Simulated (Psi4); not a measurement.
**C2H2O (ethenone): wB97M-V/aug-cc-pVDZ**

Aim: the vertical electron affinity of C2H2O (ethenone) at wB97M-V/aug-cc-pVDZ, from 2 runs. 

Program for the calculation: Psi4 1.11.

2 further runs of the same task are left out: 2 set aside as unsound or not needed.

**Experimental background.**

From NIST CCCBDB, for the gas: dipole moment 1.42 D.

How close the calculation comes is told below.

### Step 1. The structure to begin with

C2H2O: 5 atoms, total charge 0, spin state singlet. SMILES: `C=C=O`. The shape is that of a PBE0-D4/def2-TZVP optimisation.

Bond lengths: C1–C2 1.307 Å, C2–O3 1.156 Å, C1–H4 1.080 Å, C1–H5 1.080 Å. Angles: C1–C2–O3 180.0°, C2–C1–H4 119.5°, C2–C1–H5 119.5°, H4–C1–H5 121.1°.

### Step 2. The energy at wB97M-V/aug-cc-pVDZ

Contents of job.dat:

```
memory 1.6 GB

molecule molecule1 {
  C     -0.361800     0.279000    -0.270700
  C      0.535300    -0.429800     0.362500
  O      1.329000    -1.057000     0.922700
  H     -1.204100    -0.217300    -0.729100
  H     -0.248500     1.351400    -0.326800
  symmetry c1
  no_reorient
  no_com
}

set {
  basis aug-cc-pVDZ
  puream true
  e_convergence 1e-09
  d_convergence 1e-08
  scf_type pk
  dft_radial_points 99
  dft_spherical_points 590
}

e_tot, wfn = energy('wb97m-v', return_wfn=True)
```

Command:

```sh
$ psi4 -i job.dat -o job.out -n 1
```

job.out:

```text
[...]
  Running in c1 symmetry.
[...]
  Nuclear repulsion =   58.789494011643441
[...]
  Multiplicity = 1
[...]
  Nalpha       = 11
  Nbeta        = 11
[...]
    Number of basis functions: 87
[...]
   @RKS iter   1:  -152.43201427710028   -6.18567e-01   6.20823e-03 DIIS/ADIIS
[...]
   @RKS iter  11:  -152.56715467168917   -7.16227e-12   3.37807e-09 DIIS
[...]
    Orbital Energies [Eh]
    ---------------------
    Doubly Occupied:
       1A    -19.425372     2A    -10.493710     3A    -10.367669
       4A     -1.262199     5A     -0.906787     6A     -0.659400
       7A     -0.602524     8A     -0.601590     9A     -0.572470
      10A     -0.511277    11A     -0.344085
[...]
  @RKS Final Energy:  -152.56715467168917
   => Energetics <=
    Nuclear Repulsion Energy =             58.7894940116434412
    One-Electron Energy =                -322.2696442776319827
    Two-Electron Energy =                 125.1431800894385162
    DFT Exchange-Correlation Energy =     -14.3203253872802687
    Empirical Dispersion Energy =           0.0000000000000000
    VV10 Nonlocal Energy =                  0.0901408921411195
    Total Energy =                       -152.5671546716891669
[...]
 Multipole Moments:
 ------------------------------------------------------------------------------------
     Multipole            Electronic (a.u.)      Nuclear  (a.u.)        Total (a.u.)
 ------------------------------------------------------------------------------------
 L = 1.  Multiply by 2.5417464519 to convert [e a0] to [Debye]
 Dipole X            :        -19.7088274           19.3137569           -0.3950705
 Dipole Y            :         15.8584036          -15.5462099            0.3121937
 Dipole Z            :        -13.2735248           12.9947017           -0.2788231
 Magnitude           :                                                    0.5755762
[...]
```

It took 47 s on 1 thread of Intel Xeon 6975P-C (Granite Rapids), shared host; peak memory 0.98 GiB.

### Step 3. The doublet anion at the same level

Contents of input.in:

```
memory 1.6 GB

molecule geom {
  -1 2
  C     -0.361800     0.279000    -0.270700
  C      0.535300    -0.429800     0.362500
  O      1.329000    -1.057000     0.922700
  H     -1.204100    -0.217300    -0.729100
  H     -0.248500     1.351400    -0.326800
  symmetry c1
}

set {
  basis aug-cc-pVDZ
  reference uks
  puream true
  e_convergence 1e-09
  d_convergence 1e-08
  scf_type pk
  dft_radial_points 99
  dft_spherical_points 590
  maxiter 200
}

energy('wb97m-v')
print_variables()
```

Command:

```sh
$ psi4 -n 1 input.in input.out
```

input.out:

```text
[...]
  Running in c1 symmetry.
[...]
  Nuclear repulsion =   58.789494011643441
[...]
  Multiplicity = 2
[...]
  Nalpha       = 12
  Nbeta        = 11
[...]
    Number of basis functions: 87
[...]
   @UKS iter   1:  -152.25065817509497   -4.37211e-01   7.90404e-03 DIIS/ADIIS
[...]
   @UKS iter  25:  -152.52178712235772   -6.93490e-12   3.28947e-09 DIIS
[...]
   @S^2 Observed:                7.525012399E-01
[...]
    Orbital Energies [Eh]
    ---------------------
    Alpha Occupied:
       1A    -19.214631     2A    -10.262026     3A    -10.172790
       4A     -1.058326     5A     -0.703153     6A     -0.466045
       7A     -0.410375     8A     -0.404467     9A     -0.374284
      10A     -0.322536    11A     -0.149799    12A      0.051175
    Alpha Virtual:
      13A      0.138445    14A      0.159759    15A      0.163246
      16A      0.204073    17A      0.209710    18A      0.212750
      19A      0.214123    20A      0.223782    21A      0.242500
      22A      0.289727    23A      0.335493    24A      0.346793
      25A      0.362804    26A      0.373332    27A      0.391547
[...]
  @UKS Final Energy:  -152.52178712235772
   => Energetics <=
    Nuclear Repulsion Energy =             58.7894940116434412
    One-Electron Energy =                -326.6760246130859286
    Two-Electron Energy =                 129.6696650848007835
    DFT Exchange-Correlation Energy =     -14.3978515306434200
    Empirical Dispersion Energy =           0.0000000000000000
    VV10 Nonlocal Energy =                  0.0929299249273694
    Total Energy =                       -152.5217871223577220
[...]
 Multipole Moments:
 ------------------------------------------------------------------------------------
     Multipole            Electronic (a.u.)      Nuclear  (a.u.)        Total (a.u.)
 ------------------------------------------------------------------------------------
 L = 1.  Multiply by 2.5417464519 to convert [e a0] to [Debye]
 Dipole X            :          3.7622278           -2.3341817            1.4280461
 Dipole Y            :         -2.9740398            1.8444125           -1.1296273
 Dipole Z            :          2.6555300           -1.6474784            1.0080516
 Magnitude           :                                                    2.0812355
[...]
```

Run time: 1.9 min. Hardware: 1 thread of Intel Xeon 6975P-C (Granite Rapids), shared host; peak memory 0.99 GiB.

### Step 4. Outcome

At wB97M-V/aug-cc-pVDZ:

| quantity | value |
| --- | --- |
| singlet C2H2O: total energy | -152.56715 Eh |
| singlet C2H2O: dipole moment | 1.46 D |
| singlet C2H2O: HOMO energy | -9.36 eV |
| singlet C2H2O: LUMO energy | 0.39 eV |
| singlet C2H2O: HOMO–LUMO gap | 9.76 eV |
| doublet anion: total energy | -152.52179 Eh |
| doublet anion: HOMO energy (highest over α and β) | 1.39 eV |
| doublet anion: LUMO energy (lowest over α and β) | 3.77 eV |
| doublet anion: ⟨S²⟩ | 0.753 |
| vertical electron affinity (to the doublet anion) | -1.235 eV |

In words: The anion lies 1.23 eV (119 kJ/mol) above the neutral: the electron isn't bound at this level, and such a value depends on the basis. At wB97M-V/aug-cc-pVDZ: Experiment gives 1.42 D for the dipole moment (NIST CCCBDB), so the computed value is 0.04 D (3 %) too high. The HOMO (doublet anion) lies at positive energy, 1.39 eV; only total energies tell whether the electron is bound.
